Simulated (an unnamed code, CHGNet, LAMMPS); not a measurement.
How well does each level of theory give the elastic constant C33 of corundum (α-Al2O3)?

Reference value: 501 GPa (measured, temperature not stated, not corrected to a static lattice; as tabulated in Oses et al. (2018), arXiv:1811.08464).

What do ionic model lewis1985b, ionic model lewis1985c, ionic model matsui1994, CHGNet-r²SCAN, LDA, PBE, PBEsol, r²SCAN, HSE06 give, and how far is each from the reference?


```
level (code)                                  value (GPa)  cell (Å³/atom)  difference (%)
--------------------------------------------  -----------  --------------  --------------
ionic model lewis1985b (shell model, LAMMPS)          520            7.99            +3.8
ionic model lewis1985c (shell model, LAMMPS)          489            8.50            -2.4
ionic model matsui1994 (rigid ions, LAMMPS)           525            8.27            +4.8
CHGNet-r²SCAN                                         387            8.47             -23
LDA (unnamed code)                                          492            8.32            -1.8
PBE (unnamed code)                                          452            8.76            -9.8
PBEsol (unnamed code)                                       477            8.48            -4.8
r²SCAN (unnamed code)                                       506            8.48            +1.0
HSE06 (unnamed code)                                        504            8.46            +0.6
```

The reference's temperature isn't stated, so close values are not ranked against it.

The measured value isn't corrected to a static lattice, so vibrations enter the comparison. A static lattice is as a rule stiffer than a warm one, by over a tenth in soft solids.  Values are at the level's own equilibrium cell; PBEsol at the measured cell; r²SCAN at the measured cell. Cutoffs differ between the levels. The unnamed code's density-functional and Hartree–Fock values are scalar-relativistic unless marked +SOC, with PAW data made under PBE.

Empirical potentials (ionic model lewis1985b, ionic model lewis1985c, ionic model matsui1994) are fitted to chosen data: where that held the value shown, agreement is built in, and what lay outside the fit can be far off. Machine-learned potentials (CHGNet-r²SCAN) are trained on DFT data: a solid inside that data is no test of them.

Differences are worked out from the printed values.

The unnamed code is an electronic-structure program.
